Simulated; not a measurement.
AgF:
```cif
data_Ag4F4
_chemical_formula_sum 'Ag4 F4'
_space_group_name_H-M_alt 'Fm-3m'
_space_group_IT_number 225
_space_group_name_Hall '-F 4 2 3'
_cell_length_a 5.02294
_cell_length_b 5.02294
_cell_length_c 5.02294
_cell_angle_alpha 90.000
_cell_angle_beta 90.000
_cell_angle_gamma 90.000
loop_
_atom_site_label
_atom_site_type_symbol
_atom_site_symmetry_multiplicity
_atom_site_Wyckoff_symbol
_atom_site_fract_x
_atom_site_fract_y
_atom_site_fract_z
_atom_site_occupancy
Ag1 Ag 4 a 0.00000 0.00000 0.00000 1
F1 F 4 b 0.50000 0.50000 0.50000 1
```
(The calculation used a cell of 2 atoms; values per cell refer to that cell.)

Relaxed with PBE.

Q: Decompose the optical modes at the zone centre into irreducible representations, and say which are infrared and Raman allowed.

A: Point group m-3m: Γ_opt = T1u. Infrared: T1u. Raman: none.

Q: Assign frequencies (DFPT, the unnamed program at the PBE level (PAW)).

A: T1u 160 cm⁻¹.

The workflow started from a Materials Project entry (that database holds measured and hypothetical structures alike); the Crystallography Open Database files this formula in space group No. 225, but the cells were not matched. Whether it is the stable phase at ambient conditions was not checked. The PBE relaxation kept the symmetry of its start; phonons on a q-mesh show no instability. The run is not spin-polarised. The measured gap is 2.80 eV (0 K or low temperature; 5 K; as given in arXiv:1206.3780), which this level misses. As this level gives no gap, phonon frequencies hold no LO–TO term and depend on the k-mesh and smearing (Fermi–Dirac, 0.1 eV here).

Potentials: the later of the program's two PAW sets.
